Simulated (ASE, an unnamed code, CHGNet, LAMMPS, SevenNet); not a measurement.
## How well does each level of theory give the vacancy formation energy of fcc Ag?

Reference value: 1.21 ± 0.1 eV (measured, midpoint of the printed range, monovacancy, our sources range from 1.06 to 1.21; as tabulated in Mehl and Papaconstantopoulos (1996), arXiv:mtrl-th/9602003).

```csv
level (code),value (eV),difference (eV)
EMT (ASE),0.85,-0.36
Lennard-Jones jacobson2022 (LAMMPS),2.89,+1.68
CHGNet-r²SCAN,0.35,-0.86
SevenNet-0,0.68,-0.53
PBE (unnamed code),0.79,-0.42
r²SCAN (unnamed code),0.85,-0.36
HSE06 (unnamed code),0.95,-0.26
```

Leaving aside HSE06 (doubt noted below): The levels aren't ranked against this reference (sources at odds).

Sites in the supercell: EMT 108, Lennard-Jones jacobson2022 256, CHGNet-r²SCAN 108, SevenNet-0 108, PBE 108, r²SCAN 108, HSE06 108. HSE06: the k mesh is coarse. HSE06: exact exchange on metals is sensitive to the k mesh and can open a false gap. HSE06: the run warned that the count of filled bands differs between k points. Each level is taken at its own relaxed cell. The unnamed code's density-functional and Hartree–Fock values are scalar-relativistic unless marked +SOC, with PAW data made under PBE.

Empirical potentials (EMT, Lennard-Jones jacobson2022) are fitted to chosen data: where that held the value shown, agreement is built in, and what lay outside the fit can be far off. Machine-learned potentials (CHGNet-r²SCAN, SevenNet-0) are trained on DFT data, mostly of crystals without vacancies, so a vacancy does test them even where the perfect solid is in that data.

Differences are worked out from the printed values.

The unnamed code is a quantum-chemistry and plane-wave program.
